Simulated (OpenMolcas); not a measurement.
# A workflow on Si2H5O (SMILES [SiH2]O[SiH3]), part 4 of 4

OpenMolcas 26.06.

### 6 An energy scan at MC-PDFT[tPBE](3,3)/ANO-RCC-VDZP (DKH2, RICD fitting) (run 5)

Input file step5.inp:

```
* H5OSi2 MC-PDFT
>>> COPY $CurrDir/step2.RasOrb $Project.RasOrb
>>> ForEach K in (1, 2, 3, 4, 5, 6, 7, 8, 9)

&GATEWAY
 COORD
 $CurrDir/point$K.xyz
 BASIS
 ANO-RCC-VDZP
 GROUP
 NoSym
 RICD

&SEWARD

&RASSCF
 FILEORB
 $Project.RasOrb
 SPIN
 2
 NACTEL
 3 0 0
 INACTIVE
 19
 RAS2
 3
 ORBLISTING
 Nothing
 ORBAPPEAR
 Compact

&MCPDFT
 KSDFT
 T:PBE
>>> EndDo
```

Command:

```console
export MOLCAS_MEM=1860
pymolcas step5.inp > step5.log
```

Output:

```text
--- Start Module: gateway ---

                                              &GATEWAY

                       available to each process: 1.9 GB of memory, 1 thread

++    Symmetry information:
      ---------------------

                    Character Table for C1

                             E
                    a        1  x, y, xy, Rz, z, xz, Ry, yz, Rx, I
--

++    Basis set information:
      ----------------------

      Basis set label: SI.ANO-RCC...4S3P1D.

      Electronic valence basis set:
      ------------------
      Associated Effective Charge  14.000000 au
      Associated Actual Charge     14.000000 au
      Nuclear Model: Point charge

      Shell  nPrim  nBasis  Cartesian Spherical Contaminant
         s      17       4        X
         p      12       3        X
         d       5       1                 X

      Basis set label: O.ANO-RCC...3S2P1D.

      Electronic valence basis set:
      ------------------
      Associated Effective Charge   8.000000 au
      Associated Actual Charge      8.000000 au
      Nuclear Model: Point charge

      Shell  nPrim  nBasis  Cartesian Spherical Contaminant
         s      14       3        X
         p       9       2        X
         d       4       1                 X

      Basis set label: SI.ANO-RCC...4S3P1D.

      Electronic valence basis set:
      ------------------
      Associated Effective Charge  14.000000 au
      Associated Actual Charge     14.000000 au
      Nuclear Model: Point charge

      Shell  nPrim  nBasis  Cartesian Spherical Contaminant
         s      17       4        X
         p      12       3        X
         d       5       1                 X

      Basis set label: H.ANO-RCC...2S1P.

      Electronic valence basis set:
      ------------------
      Associated Effective Charge   1.000000 au
      Associated Actual Charge      1.000000 au
      Nuclear Model: Point charge

      Shell  nPrim  nBasis  Cartesian Spherical Contaminant
         s       8       2        X
         p       4       1        X
--

++    Molecular structure info:
      -------------------------

                    ************************************************
                    **** Cartesian Coordinates / bohr, angstrom ****
                    ************************************************

     Center  Label                x              y              z                     x              y              z
        1      SI1             -2.245425       1.533840      -1.524911             -1.188228       0.811673      -0.806948
        2      O2              -0.665751      -0.527612      -0.523265             -0.352300      -0.279200      -0.276900
        3      SI3              1.445640      -1.366272       1.579622              0.765000      -0.723000       0.835900
[... 4 lines of this table left out ...]
        8      H8               3.541536       0.502667       1.643684              1.874100       0.266000       0.869800

                    ***************************************
                    *    InterNuclear Distances / bohr    *
                    ***************************************

               1 SI1           2 O2            3 SI3           4 H4            5 H5            6 H6
    1 SI1      0.000000
    2 O2       2.783567        0.000000
    3 SI3      5.627854        3.095716        0.000000
    4 H4       2.814982        4.525769        7.611668        0.000000
    5 H5       2.823353        4.591019        6.643446        4.630242        0.000000
    6 H6       7.548096        4.776314        2.801208        8.808818        8.779524        0.000000
    7 H7       6.886134        4.836119        2.807058        9.100266        8.168938        4.586470
    8 H8       6.677741        4.843387        2.808881        8.913041        6.474376        4.589265

               7 H7            8 H8
    7 H7       0.000000
    8 H8       4.576975        0.000000

                    *******************************************
                    *    InterNuclear Distances / angstrom    *
                    *******************************************

               1 SI1           2 O2            3 SI3           4 H4            5 H5            6 H6
    1 SI1      0.000000
    2 O2       1.473000        0.000000
    3 SI3      2.978132        1.638182        0.000000
    4 H4       1.489624        2.394934        4.027921        0.000000
    5 H5       1.494054        2.429463        3.515560        2.450218        0.000000
    6 H6       3.994281        2.527516        1.482335        4.661426        4.645924        0.000000
    7 H7       3.643985        2.559164        1.485431        4.815654        4.322816        2.427055
    8 H8       3.533708        2.563010        1.486396        4.716578        3.426092        2.428535

               7 H7            8 H8
    7 H7       0.000000
    8 H8       2.422031        0.000000

                    **************************************
                    *    Valence Bond Angles / degree    *
                    **************************************
                          Atom centers                 Phi
                      2 O2       1 SI1      4 H4       107.88
                      2 O2       1 SI1      5 H5       109.93
                      4 H4       1 SI1      5 H5       110.41
                      6 H6       3 SI3      7 H7       109.73
                      6 H6       3 SI3      8 H8       109.78
                      7 H7       3 SI3      8 H8       109.17
--

            Nuclear Potential Energy            156.16225803 au

--- Stop Module: gateway /rc=_RC_ALL_IS_WELL_ ---

--- Start Module: seward ---

[... 135 lines left out ...]
      Convergence after 25 iterations
[... 12 lines left out ...]
      conf/sym  111     Coeff  Weight
[... 14 lines left out ...]
      RASSCF energy for state  1                   -656.96817620
[... 42 lines left out ...]
      Dipole Moment (debye):
[... 126 lines left out ...]
      Wave function energy weight                0.00
[... 265 lines left out ...]
      Nuclear repulsion energy =  149.81276567
[... 88 lines left out ...]
      printout of CI-coefficients larger than  0.05 for root  1
[... 9 lines left out ...]
      *                                                    Final results                                                     *
[... 19 lines left out ...]
::    RASSCF root number  1 Total energy:   -656.99513480
[... 100 lines left out ...]
      Spin density orbitals for root   1 are written to the SPDORB.1 file
[... 117 lines left out ...]
      Total MCPDFT energy for state   1                                  -658.11235932
[... 281 lines left out ...]
      Convergence after 34 iterations
[... 12 lines left out ...]
      conf/sym  111     Coeff  Weight
[... 14 lines left out ...]
      RASSCF energy for state  1                   -656.98692166
[... 42 lines left out ...]
      Dipole Moment (debye):
[... 126 lines left out ...]
      Wave function energy weight                0.00
[... 265 lines left out ...]
      Nuclear repulsion energy =  137.60717780
[... 88 lines left out ...]
      printout of CI-coefficients larger than  0.05 for root  1
[... 9 lines left out ...]
      *                                                    Final results                                                     *
[... 19 lines left out ...]
::    RASSCF root number  1 Total energy:   -656.95077384
[... 100 lines left out ...]
      Spin density orbitals for root   1 are written to the SPDORB.1 file
[... 117 lines left out ...]
      Total MCPDFT energy for state   1                                  -658.07107888
[... 281 lines left out ...]
      Convergence after 19 iterations
[... 12 lines left out ...]
      conf/sym  111     Coeff  Weight
[... 15 lines left out ...]
      RASSCF energy for state  1                   -656.89747497
[... 42 lines left out ...]
      Dipole Moment (debye):
[... 126 lines left out ...]
      Wave function energy weight                0.00
[... 265 lines left out ...]
      Nuclear repulsion energy =  123.15049061
[... 88 lines left out ...]
      printout of CI-coefficients larger than  0.05 for root  1
[... 13 lines left out ...]
      *                                                    Final results                                                     *
[... 19 lines left out ...]
::    RASSCF root number  1 Total energy:   -656.84933937
[... 101 lines left out ...]
      Spin density orbitals for root   1 are written to the SPDORB.1 file
[... 117 lines left out ...]
      Total MCPDFT energy for state   1                                  -657.96862335
[... 281 lines left out ...]
      Convergence after 33 iterations
[... 12 lines left out ...]
      conf/sym  111     Coeff  Weight
[... 14 lines left out ...]
      RASSCF energy for state  1                   -656.85209310
[... 42 lines left out ...]
      Dipole Moment (debye):
[... 128 lines left out ...]
      Wave function energy weight                0.00
[... 265 lines left out ...]
      Nuclear repulsion energy =  109.82655846
[... 88 lines left out ...]
      printout of CI-coefficients larger than  0.05 for root  1
[... 9 lines left out ...]
      *                                                    Final results                                                     *
[... 19 lines left out ...]
::    RASSCF root number  1 Total energy:   -656.85336575
[... 101 lines left out ...]
      Spin density orbitals for root   1 are written to the SPDORB.1 file
[... 117 lines left out ...]
      Total MCPDFT energy for state   1                                  -657.94198680
[... 281 lines left out ...]
      Convergence after 26 iterations
[... 12 lines left out ...]
      conf/sym  111     Coeff  Weight
[... 14 lines left out ...]
      RASSCF energy for state  1                   -656.85329624
[... 42 lines left out ...]
      Dipole Moment (debye):
[... 41 lines left out ...]
      Total        0.2541  -0.4674   0.8785  -0.1263  -0.1277  -0.1233  -0.1400  -0.1479
--

      Natural Bond Order analysis for root number:  1

++    Natural Bond Order analysis
      ---------------------------
      Based on LoProp computed density
      -------------------------------------------------------------------------------------
      Atom A       Atom B       Bond Order | Atom A       Atom B       Bond Order
        SI1          H5             0.788  |   SI3          H7             0.777
      -------------------------------------------------------------------------------------
      NBO located      3.128 electrons involved in    2 bonds.
      NBO located      0.997 non-bonded electrons on atom SI1
      NBO located      1.000 non-bonded electrons on atom SI1
      NBO located      0.999 non-bonded electrons on atom SI1
      NBO located      0.999 non-bonded electrons on atom SI1
      NBO located      0.999 non-bonded electrons on atom O2
      NBO located      0.965 non-bonded electrons on atom SI3
      NBO located      0.998 non-bonded electrons on atom SI3
      NBO located      1.000 non-bonded electrons on atom SI3
      NBO located      1.000 non-bonded electrons on atom SI3
      NBO located      1.000 non-bonded electrons on atom SI3
      The remaining    9.618 electrons are to be considered as diffuse
--

--

      Average orbitals are written to the RASORB file
      Natural orbitals for root   1 are written to the RASORB.1 file
      Spin density orbitals for root   1 are written to the SPDORB.1 file

--- Stop Module: rasscf /rc=_RC_ALL_IS_WELL_ ---
--- Module rasscf spent 2 seconds ---

--- Start Module: mcpdft ---

                                              &MCPDFT

                       available to each process: 1.9 GB of memory, 1 thread

 ###############################################################################
 ###    WARNING: Deprecation warning: KSDF should be replaced                ###
 ###    with FUNC keyword                                                    ###
 ###############################################################################

++    Wave function specifications:
      -----------------------------

      Number of closed shell electrons          38
      Number of electrons in active shells       3
      Max number of holes in RAS1 space          0
      Max nr of electrons in RAS3 space          0
      Number of inactive orbitals               19
      Number of active orbitals                  3
      Number of secondary orbitals              53
      Spin quantum number                      0.5
      State symmetry                             1
      Number of CSFs                             8
      Number of RASSCF root(s) available         1
--

++    Orbital specifications:
      -----------------------

      Symmetry species                           1
                                                 a
      Frozen orbitals                            0
      Inactive orbitals                         19
      Active orbitals                            3
      RAS1 orbitals                              0
      RAS2 orbitals                              3
      RAS3 orbitals                              0
      Secondary orbitals                        53
      Deleted orbitals                           0
      Number of basis functions                 75
--

++    MCPDFT specifications:
      ----------------------

      Cholesky decomposition                     On
      Type of calculation                        MC-PDFT
      On-Top Functional                          T:PBE
      Exchange scaling factor                    1.00
      Correlation scaling factor                 1.00
      Wave function energy weight                0.00
--

      Numerical integration parameters
      --------------------------------
      Radial quadrature type:                         MHL
      Size of radial grid:                            75
      Lebedev angular grid:                           29
      Angular grid pruned with the crowding factor:  3.00E+00
                                 and fading factor:  6.00E+00
      Screening threshold for integral computation:   1.00E-11
      Radial quadrature accuracy:                     1.00E-25
      Maximum batch size:                             128
      AO values are stored on disk

++    DFT functional specifications:
      ------------------------------
      Using Libxc version: 6.2.2
      Please cite the following reference:
      S. Lehtola, C. Steigemann, M. J.T. Oliveira, and M. A.L. Marques.,  SoftwareX 7, 1–5 (2018) doi:10.1016/j.softx.2017.11.002

      * Perdew, Burke & Ernzerhof
        - J. P. Perdew, K. Burke, and M. Ernzerhof.,  Phys. Rev. Lett. 77, 3865 (1996) doi:10.1103/PhysRevLett.77.3865
        - J. P. Perdew, K. Burke, and M. Ernzerhof.,  Phys. Rev. Lett. 78, 1396 (1997) doi:10.1103/PhysRevLett.78.1396
      * Perdew, Burke & Ernzerhof
        - J. P. Perdew, K. Burke, and M. Ernzerhof.,  Phys. Rev. Lett. 77, 3865 (1996) doi:10.1103/PhysRevLett.77.3865
        - J. P. Perdew, K. Burke, and M. Ernzerhof.,  Phys. Rev. Lett. 78, 1396 (1997) doi:10.1103/PhysRevLett.78.1396
--
   File JOBOLD not found -- use JOBIPH.
      The MO-coefficients are taken from the file:
      JOBIPH
 Reference MC-SCF energies taken from JOBIPH

++    MC-PDFT RESULTS, STATE 0001
      ---------------------------

      MCSCF reference energy                                             -656.85329624

      Integrated total density:                                                 41.000
      Integrated alpha density before functional transformation:                21.000
      Integrated  beta density before functional transformation:                20.000
      Integrated alpha density  after functional transformation:                21.509
      Integrated  beta density  after functional transformation:                19.491
      Integrated alpha tau     before functional transformation:                 0.000
      Integrated  beta tau     before functional transformation:                 0.000
      Integrated alpha tau      after functional transformation:                 0.000
      Integrated  beta tau      after functional transformation:                 0.000
      NOTE:
      Densities after transformation are intermediate quantities
      and should not be interpreted as real spin densities

      Exchange energy scaling factor                                          1.000000
      Correlation energy scaling factor                                       1.000000

      Integrated alpha exchange energy                                      -25.809254
      Integrated beta  exchange energy                                      -24.790370
      Integrated  correlation   energy                                       -1.402679

      Nuclear Repulsion energy                                            102.64432196
      CASSCF contribution energy                                         -605.93943676
      On-top energy                                                       -52.00230239

      Total MCPDFT energy for state   1                                  -657.94173915
--

::    MCPDFT root number  1 Total energy:   -657.94173915

--- Stop Module: mcpdft /rc=_RC_ALL_IS_WELL_ ---

>>> END FOREACH

.##################.
.# Happy landing! #.
.##################.

    Timing: Wall=51.18 User=45.48 System=5.53
```

It took 52 s on 1 thread of Intel Xeon 6975P-C (Granite Rapids), shared host; peak memory 0.083 GiB.

The scan, from its lowest point:

```csv
O2–Si1 (Å),energy (kJ/mol)
1.473,79.3
1.637,0.0
1.801,18.3
2.046,108.4
2.373,240.9
2.783,377.4
3.274,446.6
3.928,447.3
4.910,448.0
```

### 7 What came out

What follows sums up all 4 parts.

| quantity | value |
| --- | --- |
| run 1, ROHF/ANO-RCC-MB: total energy | -656.67953 Eh |
| run 1, ROHF/ANO-RCC-MB: dipole moment | 0.96 D |
| run 2, CASSCF(3,3)/ANO-RCC-VDZP: total energy | -656.99513 Eh |
| run 2, CASSCF(3,3)/ANO-RCC-VDZP: dipole moment (CASSCF density) | 0.47 D |
| run 3, CASPT2(3,3)/ANO-RCC-VDZP: lowest energy of the scan | -657.35559 Eh |
| run 4, SC-NEVPT2(3,3)/ANO-RCC-VDZP: lowest energy of the scan | -657.35275 Eh |
| run 5, MC-PDFT[tPBE](3,3)/ANO-RCC-VDZP: lowest energy of the scan | -658.11236 Eh |

**Reading.** Mulliken charges (run 1, ROHF/ANO-RCC-MB) run from -0.91 on O2 to +0.70 on Si3. Mulliken charges (run 2, CASSCF(3,3)/ANO-RCC-VDZP) run from -0.82 on O2 to +0.82 on Si3; they depend strongly on the basis. The run (run 3, CASPT2(3,3)/ANO-RCC-VDZP) may have ended on a state above the lowest. The run (run 4, SC-NEVPT2(3,3)/ANO-RCC-VDZP) may have ended on a state above the lowest. The run (run 5, MC-PDFT[tPBE](3,3)/ANO-RCC-VDZP) may have ended on a state above the lowest.
